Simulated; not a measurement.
**PH2+ (singlet): the correlation ladder at distance P1–H3 = 3.076 Å, cc-pVDZ**

Aim: climb from Hartree-Fock through coupled cluster and multireference methods for PH2+ (singlet) at one geometry and basis, and see what each rung misses.

Program: an electronic-structure code, Gaussian basis. Level of theory: cc-pVDZ, core rule «outside noble gas», up to 5 orbitals frozen. These are calculated values, not measurements.

The runs, in order: UHF; CCSD(T) on RHF; CCSD(T) on UHF; BCCD(T) on RHF; CISD; CCSDT(Q) on RHF; CCSDT(Q) on UHF; CCSDTQ on RHF; CASSCF and MRCISD+Q, 2 electrons in 2 orbitals; CASSCF and NEVPT2, 2 electrons in 2 orbitals; CASSCF and MRCISD+Q, 6 electrons in 6 orbitals; CASSCF and NEVPT4(SD), 6 electrons in 6 orbitals; CASSCF and NEVPT2, 6 electrons in 6 orbitals; Full CI.

9 further runs of the same task are left out: 9 that didn't finish. Runs told in other sessions of the task aren't counted.

## 1. The geometry

The geometry derives from a PBE0/def2-TZVP stationary point (not a proven minimum). One bond is set to the value named and the two fragments are kept rigid.

3 atoms, charge 1, spin multiplicity 1.

Atoms are counted from 1 here; the program's logs count them from 0.

Bond lengths: P1–H2 1.429 Å.

In the tables R marks a restricted determinant and U an unrestricted one; 'pair' is the active space of 2 electrons in 2 orbitals; 'valence' is the active space of 6 electrons in 6 orbitals; energies count from the table's Hartree-Fock row.

## 2. UHF

in.yaml reads:

```yaml
crystal:
  periodic: [false, false, false]
  atoms:
    - {symbol: P, position_ang: [0.000000, -0.095868, -0.036105]}
    - {symbol: H, position_ang: [0.000000, 0.899527, -1.061661]}
    - {symbol: H, position_ang: [0.000000, 2.046488, 2.171174]}
basis:
  gaussian: {orbitals: cc-pVDZ}
total_charge: 1
magnetization: {spin_polarized: true, initial_magnetization: 0}
hamiltonian: {xc: hf}
output: {orbitals: {seedname: orbitals}}
```

Run with:

```bash
> dft run in.yaml --threads 1 --pin off --events-out ev --progress --plain --max-ram 2393MiB
```

Log:

```text
Functional definition: HF
  name "HF"
  cite "Fock, Z. Phys. 61, 126 (1930) doi:10.1007/BF01340294"
  parent pbe
  exchange = exact_x
  correlation = 0
283 factors; integrals over basis functions are off by at most 6.4e-4 eV
mean field evaluation 1: about -9286.8632 eV, gradient 7.7e0 eV
mean field evaluation 2: about -9286.8637 eV, gradient 7.7e0 eV
mean field evaluation 4: about -9288.1768 eV, gradient 1.3e0 eV
mean field evaluation 8: about -9288.1987 eV, gradient 9.3e-4 eV
mean field evaluation 16: about -9290.8326 eV, gradient 6.9e-1 eV
mean field evaluation 32: about -9290.8560 eV, gradient 1.8e-2 eV
mean field evaluation 64: about -9290.8377 eV, gradient 9.7e-5 eV
mean field evaluation 96: about -9290.8488 eV, gradient 1.8e-2 eV
mean field evaluation 128: about -9282.1466 eV, gradient 1.2e1 eV
mean field evaluation 160: about -9290.8195 eV, gradient 7.5e-1 eV
mean field evaluation 192: about -9290.4618 eV, gradient 3.5e0 eV
mean field evaluation 224: about -9287.6432 eV, gradient 7.3e0 eV
mean field -9290.85598978 eV, -341.4326600560 hartree, gradient 2.7e-6 eV, S^2 1.054958; 6 other end points of the search recorded, 0 dependent functions left out
reference -9290.85598978 eV, -341.4326600560 hartree; 8, 8 occupied and 20, 20 virtual orbitals, 283 factors
Total energy: -9290.85598978 eV, -341.4326600560 hartree
```

It took 0.39 s on 1 thread of Arm Neoverse V2, shared host.

From the report: ⟨S²⟩ of the determinant 1.055 (pure singlet: 0.00). The determinant of HF (⟨S²⟩ 1.05) is far from a pure spin state, so its energy mixes those of several spin states; that is harmless only where they are near-degenerate.

The unrestricted solution breaks the spin symmetry, so the restricted determinant is unstable here.

## 3. CCSD(T) on RHF

Changes to in.yaml since step 2:

```diff
@@ -9,4 +9,3 @@
 total_charge: 1
-magnetization: {spin_polarized: true, initial_magnetization: 0}
-hamiltonian: {xc: hf}
-output: {orbitals: {seedname: orbitals}}
+magnetization: {spin_polarized: false}
+correlation: {method: ccsd_t, electrons: outside_noble_gas}
```

The command is unchanged.

Log, shortened:

```text
Functional definition: HF
  name "HF"
  cite "Fock, Z. Phys. 61, 126 (1930) doi:10.1007/BF01340294"
  parent pbe
[...]
283 factors; integrals over basis functions are off by at most 6.4e-4 eV
[...]
mean field -9288.19865079 eV, -341.3350046495 hartree, gradient 2.1e-6 eV, S^2 0.000000; 6 other end points of the search recorded, 0 dependent functions left out; unrestricted orbitals would lower it
[...]
determinant -9288.19865079 eV, -341.3350046495 hartree, with singles and doubles -9293.44645555 eV, -341.5278579173 hartree
determinant -9285.06883928 eV, -341.2199861978 hartree, with singles and doubles -9290.52929088 eV, -341.4206540927 hartree
determinant -9284.90321298 eV, -341.2138995437 hartree, with singles and doubles -9288.48863348 eV, -341.3456613168 hartree
unrestricted determinant -9290.85598978 eV, -341.4326600560 hartree, S^2 1.0550
5 core orbitals not correlated: weight in the atoms' cores, before any rotation towards them, 1.000 or more for the frozen orbitals, at most 0.000 for the correlated occupied ones
reference -9288.19865079 eV, -341.3350046495 hartree; 3, 3 occupied and 20, 20 virtual orbitals, 283 factors
second order -3.57377501 eV of doubles, -0.00000000 eV of singles
cycle   1  -3.76778282 eV  change   -9.7e-1 eV  update   1.3e-1
[...]
cycle  18  -5.19121402 eV  change    9.7e-7 eV  update   2.5e-7
perturbative correction -0.31489277 eV, -0.0115720960 hartree
WARN: these amplitudes may be one of several solutions (largest doubles amplitude 0.61, level shift 4.44 eV)
Total energy: -9293.70475759 eV, -341.5373503421 hartree
```

Wall time 0.69 s (1 thread of Arm Neoverse V2, shared host).

From the report: correlation -5.5061 eV; T1 0.074; largest double amplitude 0.61. The report flags that the cluster equations may have other roots.

## 4. CCSD(T) on UHF

Changes to in.yaml since step 3:

```diff
@@ -9,3 +9,3 @@
 total_charge: 1
-magnetization: {spin_polarized: false}
+magnetization: {spin_polarized: true, initial_magnetization: 0}
 correlation: {method: ccsd_t, electrons: outside_noble_gas}
```

Same command.

Log, shortened:

```text
Functional definition: HF
  name "HF"
  cite "Fock, Z. Phys. 61, 126 (1930) doi:10.1007/BF01340294"
  parent pbe
[...]
283 factors; integrals over basis functions are off by at most 6.4e-4 eV
[...]
mean field -9290.85598978 eV, -341.4326600560 hartree, gradient 9.0e-10 eV, S^2 1.054958; 19 other end points of the search recorded, 0 dependent functions left out
determinant -9290.85598978 eV, -341.4326600560 hartree, with singles and doubles -9293.49192863 eV, -341.5295290221 hartree
determinant -9290.83771980 eV, -341.4319886468 hartree, with singles and doubles -9293.49851946 eV, -341.5297712307 hartree
determinant -9288.62072336 eV, -341.3505155303 hartree, with singles and doubles -9291.01549247 eV, -341.4385216719 hartree
determinant -9288.55032537 eV, -341.3479284519 hartree, with singles and doubles -9291.12032218 eV, -341.4423740924 hartree
determinant -9288.40751033 eV, -341.3426800960 hartree, with singles and doubles -9290.91038895 eV, -341.4346591888 hartree
determinant -9290.85598978 eV, -341.4326600560 hartree, with singles and doubles -9293.49556864 eV, -341.5296627898 hartree
determinant -9290.83771980 eV, -341.4319886468 hartree, with singles and doubles -9293.51325737 eV, -341.5303128387 hartree
5 core orbitals not correlated: weight in the atoms' cores, before any rotation towards them, 1.000 or more for the frozen orbitals, at most 0.000 for the correlated occupied ones
reference -9290.83771980 eV, -341.4319886468 hartree; 3, 3 occupied and 20, 20 virtual orbitals, 283 factors
second order -1.95086672 eV of doubles, -0.00000000 eV of singles
cycle   1  -2.67553676 eV  change    8.0e-7 eV  update   2.8e-6
perturbative correction -0.05845648 eV, -0.0021482360 hartree
WARN: the results are in doubt because among natural orbitals full CI differs from the method by -0.093 eV
Total energy: -9293.57171304 eV, -341.5324610451 hartree
In doubt: among natural orbitals full CI differs from the method by -0.093 eV
```

Run time: 1.3 s. Hardware: 1 thread of Arm Neoverse V2, shared host.

From the report: ⟨S²⟩ of the determinant 0.975 (pure singlet: 0.00); correlation -2.7340 eV; T1 0.022; largest double amplitude 0.13. The determinant of CCSD(T) (⟨S²⟩ 0.98) is far from a pure spin state, so its energy mixes those of several spin states; high orders of coupled cluster remove much of that, low ones don't. Mind the lines of doubt at the end of the log.

## 5. BCCD(T) on RHF

Changes to in.yaml since step 4:

```diff
@@ -9,3 +9,3 @@
 total_charge: 1
-magnetization: {spin_polarized: true, initial_magnetization: 0}
-correlation: {method: ccsd_t, electrons: outside_noble_gas}
+magnetization: {spin_polarized: false}
+correlation: {method: bccd_t, electrons: outside_noble_gas}
```

Launched as before.

Log, shortened:

```text
Functional definition: HF
  name "HF"
  cite "Fock, Z. Phys. 61, 126 (1930) doi:10.1007/BF01340294"
  parent pbe
[...]
283 factors; integrals over basis functions are off by at most 6.4e-4 eV
[...]
mean field -9288.19865079 eV, -341.3350046495 hartree, gradient 2.1e-6 eV, S^2 0.000000; 6 other end points of the search recorded, 0 dependent functions left out; unrestricted orbitals would lower it
[...]
determinant -9288.19865079 eV, -341.3350046495 hartree, with singles and doubles -9293.44645555 eV, -341.5278579173 hartree
determinant -9285.06883928 eV, -341.2199861978 hartree, with singles and doubles -9290.52929088 eV, -341.4206540927 hartree
determinant -9284.90321298 eV, -341.2138995437 hartree, with singles and doubles -9288.48863348 eV, -341.3456613168 hartree
unrestricted determinant -9290.85598978 eV, -341.4326600560 hartree, S^2 1.0550
5 core orbitals not correlated: weight in the atoms' cores, before any rotation towards them, 1.000 or more for the frozen orbitals, at most 0.000 for the correlated occupied ones
reference -9288.19865079 eV, -341.3350046495 hartree; 3, 3 occupied and 20, 20 virtual orbitals, 283 factors
second order -3.57377501 eV of doubles, -0.00000000 eV of singles
cycle   1  -3.81129966 eV  change    -1.0e0 eV  update   1.3e-1
[...]
cycle  17  -5.19502038 eV  change    3.9e-6 eV  update   8.3e-7
perturbative correction -0.28977648 eV, -0.0106490894 hartree
WARN: these amplitudes may be one of several solutions (largest doubles amplitude 0.58, level shift 4.44 eV)
Total energy: -9293.68344766 eV, -341.5365672165 hartree
```

It took 0.78 s on 1 thread of Arm Neoverse V2, shared host.

From the report: correlation -5.4848 eV; largest double amplitude 0.58. The report flags that the cluster equations may have other roots.

## 6. CISD

Changes to in.yaml since step 5:

```diff
@@ -9,3 +9,2 @@
 total_charge: 1
-magnetization: {spin_polarized: false}
-correlation: {method: bccd_t, electrons: outside_noble_gas}
+correlation: {active_space: {ras: {orbitals: [3, 0, 20], electrons: 6, max_holes: 2, max_particles: 2}, fixed_orbitals: true}}
```

The command is unchanged.

Log:

```text
Functional definition: HF
  name "HF"
  cite "Fock, Z. Phys. 61, 126 (1930) doi:10.1007/BF01340294"
  parent pbe
  exchange = exact_x
  correlation = 0
283 factors; integrals over basis functions are off by at most 6.4e-4 eV
mean field evaluation 1: about -9286.8632 eV, gradient 1.1e1 eV
mean field evaluation 2: about -9286.8637 eV, gradient 1.1e1 eV
mean field evaluation 4: about -9288.1768 eV, gradient 1.8e0 eV
mean field evaluation 8: about -9288.1987 eV, gradient 1.2e-3 eV
mean field evaluation 16: about -9285.0688 eV, gradient 4.1e-4 eV
mean field evaluation 32: about -9284.9032 eV, gradient 4.1e-4 eV
mean field evaluation 64: about -9288.1914 eV, gradient 5.8e-1 eV
mean field -9288.19865079 eV, -341.3350046495 hartree, gradient 2.1e-6 eV, S^2 0.000000; 6 other end points of the search recorded, 0 dependent functions left out
reference -9288.19865079 eV, -341.3350046495 hartree; 8, 8 occupied and 20, 20 virtual orbitals, 283 factors
state -9292.79381959 eV, -341.5038739882 hartree
Total energy: -9292.79381959 eV, -341.5038739882 hartree
```

It took 0.36 s on 1 thread of Arm Neoverse V2, shared host.

From the report: 2,809 determinants.

## 7. CCSDT(Q) on RHF

Changes to in.yaml since step 6:

```diff
@@ -9,2 +9,3 @@
 total_charge: 1
-correlation: {active_space: {ras: {orbitals: [3, 0, 20], electrons: 6, max_holes: 2, max_particles: 2}, fixed_orbitals: true}}
+magnetization: {spin_polarized: false}
+correlation: {method: ccsdt_q, electrons: outside_noble_gas}
```

Launched as before.

Log, shortened:

```text
Functional definition: HF
  name "HF"
  cite "Fock, Z. Phys. 61, 126 (1930) doi:10.1007/BF01340294"
  parent pbe
[...]
483 factors; integrals over basis functions are off by at most 1.3e-7 eV
[...]
mean field -9288.19864545 eV, -341.3350044531 hartree, gradient 2.2e-6 eV, S^2 0.000000; 6 other end points of the search recorded, 0 dependent functions left out; unrestricted orbitals would lower it
[...]
determinant -9288.19864545 eV, -341.3350044531 hartree, with singles and doubles -9293.44646400 eV, -341.5278582277 hartree
determinant -9285.06883727 eV, -341.2199861241 hartree, with singles and doubles -9290.52929436 eV, -341.4206542209 hartree
determinant -9284.90321765 eV, -341.2138997152 hartree, with singles and doubles -9288.48865031 eV, -341.3456619353 hartree
unrestricted determinant -9290.85600342 eV, -341.4326605573 hartree, S^2 1.0550
5 core orbitals not correlated: weight in the atoms' cores, before any rotation towards them, 1.000 or more for the frozen orbitals, at most 0.000 for the correlated occupied ones
reference -9288.19864545 eV, -341.3350044531 hartree; 3, 3 occupied and 20, 20 virtual orbitals, 483 factors
second order -3.57382118 eV of doubles, -0.00000000 eV of singles
cycle   1  -3.76780501 eV  change   -9.7e-1 eV  update   1.4e-1
[...]
cycle  25  -5.48117921 eV  change    3.6e-8 eV  update   8.0e-8
perturbative correction -0.01389899 eV, -0.0005107786 hartree
WARN: these amplitudes may be one of several solutions (largest doubles amplitude 0.67, level shift 4.44 eV)
Total energy: -9293.69372365 eV, -341.5369448524 hartree
```

It took 1.4 s on 1 thread of Arm Neoverse V2, shared host.

From the report: correlation -5.4951 eV; T1 0.085; largest double amplitude 0.67. The report flags that the cluster equations may have other roots.

## 8. CCSDT(Q) on UHF

Changes to in.yaml since step 7:

```diff
@@ -9,3 +9,3 @@
 total_charge: 1
-magnetization: {spin_polarized: false}
+magnetization: {spin_polarized: true, initial_magnetization: 0}
 correlation: {method: ccsdt_q, electrons: outside_noble_gas}
```

Launched as before.

Log, shortened:

```text
Functional definition: HF
  name "HF"
  cite "Fock, Z. Phys. 61, 126 (1930) doi:10.1007/BF01340294"
  parent pbe
[...]
483 factors; integrals over basis functions are off by at most 1.3e-7 eV
[...]
mean field -9290.85600342 eV, -341.4326605573 hartree, gradient 5.9e-10 eV, S^2 1.054957; 19 other end points of the search recorded, 0 dependent functions left out
determinant -9290.85600342 eV, -341.4326605573 hartree, with singles and doubles -9293.49195682 eV, -341.5295300580 hartree
determinant -9290.83773064 eV, -341.4319890450 hartree, with singles and doubles -9293.49854407 eV, -341.5297721351 hartree
determinant -9288.62074200 eV, -341.3505162151 hartree, with singles and doubles -9291.01552443 eV, -341.4385228463 hartree
determinant -9288.55034452 eV, -341.3479291556 hartree, with singles and doubles -9291.12034623 eV, -341.4423749763 hartree
determinant -9288.40754192 eV, -341.3426812567 hartree, with singles and doubles -9290.90867799 eV, -341.4345963119 hartree
determinant -9290.85600342 eV, -341.4326605573 hartree, with singles and doubles -9293.49559610 eV, -341.5296637990 hartree
determinant -9290.83773064 eV, -341.4319890450 hartree, with singles and doubles -9293.51327944 eV, -341.5303136500 hartree
5 core orbitals not correlated: weight in the atoms' cores, before any rotation towards them, 1.000 or more for the frozen orbitals, at most 0.000 for the correlated occupied ones
reference -9290.83773064 eV, -341.4319890450 hartree; 3, 3 occupied and 20, 20 virtual orbitals, 483 factors
second order -1.95088847 eV of doubles, -0.00000000 eV of singles
cycle   1  -2.41688808 eV  change   -4.7e-1 eV  update   6.0e-2
[...]
cycle  27  -2.83549702 eV  change   -4.9e-8 eV  update   1.7e-7
perturbative correction -0.01803175 eV, -0.0006626544 hartree
WARN: these amplitudes may be one of several solutions (largest doubles amplitude 0.71, level shift 0.00 eV)
Total energy: -9293.69125941 eV, -341.5368542931 hartree
```

Run time: 3.4 s. Hardware: 1 thread of Arm Neoverse V2, shared host.

From the report: ⟨S²⟩ of the determinant 0.975 (pure singlet: 0.00); correlation -2.8535 eV; T1 0.074; largest double amplitude 0.71. The determinant of CCSDT(Q) (⟨S²⟩ 0.98) is far from a pure spin state, so its energy mixes those of several spin states; high orders of coupled cluster remove much of that, low ones don't. The report flags that the cluster equations may have other roots.

## 9. CCSDTQ on RHF

Changes to in.yaml since step 8:

```diff
@@ -9,3 +9,3 @@
 total_charge: 1
-magnetization: {spin_polarized: true, initial_magnetization: 0}
-correlation: {method: ccsdt_q, electrons: outside_noble_gas}
+magnetization: {spin_polarized: false}
+correlation: {method: ccsdtq, electrons: outside_noble_gas}
```

Same command.

Log, shortened:

```text
Functional definition: HF
  name "HF"
  cite "Fock, Z. Phys. 61, 126 (1930) doi:10.1007/BF01340294"
  parent pbe
[...]
483 factors; integrals over basis functions are off by at most 1.3e-7 eV
[...]
mean field -9288.19864545 eV, -341.3350044531 hartree, gradient 2.2e-6 eV, S^2 0.000000; 6 other end points of the search recorded, 0 dependent functions left out; unrestricted orbitals would lower it
[...]
determinant -9288.19864545 eV, -341.3350044531 hartree, with singles and doubles -9293.44646400 eV, -341.5278582277 hartree
determinant -9285.06883727 eV, -341.2199861241 hartree, with singles and doubles -9290.52929436 eV, -341.4206542209 hartree
determinant -9284.90321765 eV, -341.2138997152 hartree, with singles and doubles -9288.48865031 eV, -341.3456619353 hartree
unrestricted determinant -9290.85600342 eV, -341.4326605573 hartree, S^2 1.0550
5 core orbitals not correlated: weight in the atoms' cores, before any rotation towards them, 1.000 or more for the frozen orbitals, at most 0.000 for the correlated occupied ones
reference -9288.19864545 eV, -341.3350044531 hartree; 3, 3 occupied and 20, 20 virtual orbitals, 483 factors
second order -3.57382118 eV of doubles, -0.00000000 eV of singles
cycle   1  -3.76780501 eV  change   -9.7e-1 eV  update   1.4e-1
[...]
cycle  28  -5.49294341 eV  change    4.0e-9 eV  update   4.3e-8
WARN: these amplitudes may be one of several solutions (largest doubles amplitude 0.67, level shift 4.44 eV)
Total energy: -9293.69158886 eV, -341.5368664001 hartree
```

Wall time 7.5 s (1 thread of Arm Neoverse V2, shared host).

From the report: correlation -5.4929 eV; T1 0.086; largest double amplitude 0.67. The report flags that the cluster equations may have other roots.

## 10. CASSCF and MRCISD+Q, 2 electrons in 2 orbitals

Changes to in.yaml since step 9:

```diff
@@ -9,3 +9,2 @@
 total_charge: 1
-magnetization: {spin_polarized: false}
-correlation: {method: ccsdtq, electrons: outside_noble_gas}
+correlation: {method: fic_mrcisd_q, electrons: outside_noble_gas, active_space: {window: {electrons: 2, orbitals: 2}}}
```

Same command.

Log, shortened:

```text
Functional definition: HF
  name "HF"
  cite "Fock, Z. Phys. 61, 126 (1930) doi:10.1007/BF01340294"
  parent pbe
[...]
283 factors; integrals over basis functions are off by at most 6.4e-4 eV
[...]
mean field -9288.19865079 eV, -341.3350046495 hartree, gradient 2.1e-6 eV, S^2 0.000000; 6 other end points of the search recorded, 0 dependent functions left out; unrestricted orbitals would lower it
reference -9288.19865079 eV, -341.3350046495 hartree; 8, 8 occupied and 20, 20 virtual orbitals, 283 factors
state -9290.84905420 eV, -341.4324051781 hartree
contracted CI cycle   1: correlation 0.00000000 eV, 0.0000000000 hartree, residual 1.13e1 eV
contracted CI cycle   2: correlation -2.60548615 eV, -0.0957498501 hartree, residual 1.80e0 eV
contracted CI cycle   3: correlation -2.68974699 eV, -0.0988463787 hartree, residual 5.53e-1 eV
contracted CI cycle   4: correlation -2.69695434 eV, -0.0991112438 hartree, residual 1.86e-1 eV
contracted CI cycle   5: correlation -2.69770320 eV, -0.0991387640 hartree, residual 6.22e-2 eV
contracted CI cycle   6: correlation -2.69780611 eV, -0.0991425460 hartree, residual 2.55e-2 eV
contracted CI cycle   7: correlation -2.69782376 eV, -0.0991431946 hartree, residual 1.06e-2 eV
contracted CI cycle   8: correlation -2.69782647 eV, -0.0991432940 hartree, residual 3.75e-3 eV
contracted CI cycle   9: correlation -2.69782677 eV, -0.0991433050 hartree, residual 1.29e-3 eV
contracted CI cycle  10: correlation -2.69782682 eV, -0.0991433069 hartree, residual 7.36e-4 eV
state -9290.84905420 eV, -341.4324051781 hartree; corrected -9293.73948353 eV, -341.5386264970 hartree
Total energy: -9293.73948353 eV, -341.5386264970 hartree
```

It took 0.36 s on 1 thread of Arm Neoverse V2, shared host.

From the report: 4 determinants; active occupations 1.39, 0.61.

## 11. CASSCF and NEVPT2, 2 electrons in 2 orbitals

Changes to in.yaml since step 10:

```diff
@@ -9,2 +9,2 @@
 total_charge: 1
-correlation: {method: fic_mrcisd_q, electrons: outside_noble_gas, active_space: {window: {electrons: 2, orbitals: 2}}}
+correlation: {method: sc_nevpt2, electrons: outside_noble_gas, active_space: {window: {electrons: 2, orbitals: 2}}}
```

Launched as before.

Log:

```text
Functional definition: HF
  name "HF"
  cite "Fock, Z. Phys. 61, 126 (1930) doi:10.1007/BF01340294"
  parent pbe
  exchange = exact_x
  correlation = 0
283 factors; integrals over basis functions are off by at most 6.4e-4 eV
mean field evaluation 1: about -9286.8632 eV, gradient 1.1e1 eV
mean field evaluation 2: about -9286.8637 eV, gradient 1.1e1 eV
mean field evaluation 4: about -9288.1768 eV, gradient 1.8e0 eV
mean field evaluation 8: about -9288.1987 eV, gradient 1.2e-3 eV
mean field evaluation 16: about -9285.0688 eV, gradient 4.1e-4 eV
mean field evaluation 32: about -9284.9032 eV, gradient 4.1e-4 eV
mean field evaluation 64: about -9288.1914 eV, gradient 5.8e-1 eV
mean field -9288.19865079 eV, -341.3350046495 hartree, gradient 2.1e-6 eV, S^2 0.000000; 6 other end points of the search recorded, 0 dependent functions left out; unrestricted orbitals would lower it
reference -9288.19865079 eV, -341.3350046495 hartree; 8, 8 occupied and 20, 20 virtual orbitals, 283 factors
state -9290.84905420 eV, -341.4324051781 hartree
state -9290.84905420 eV, -341.4324051781 hartree; corrected -9292.95926813 eV, -341.5099541098 hartree
Total energy: -9292.95926813 eV, -341.5099541098 hartree
```

Run time: 0.27 s. Hardware: 1 thread of Arm Neoverse V2, shared host.

From the report: 4 determinants; active occupations 1.39, 0.61.

(Part 1 of 2 ends here.)
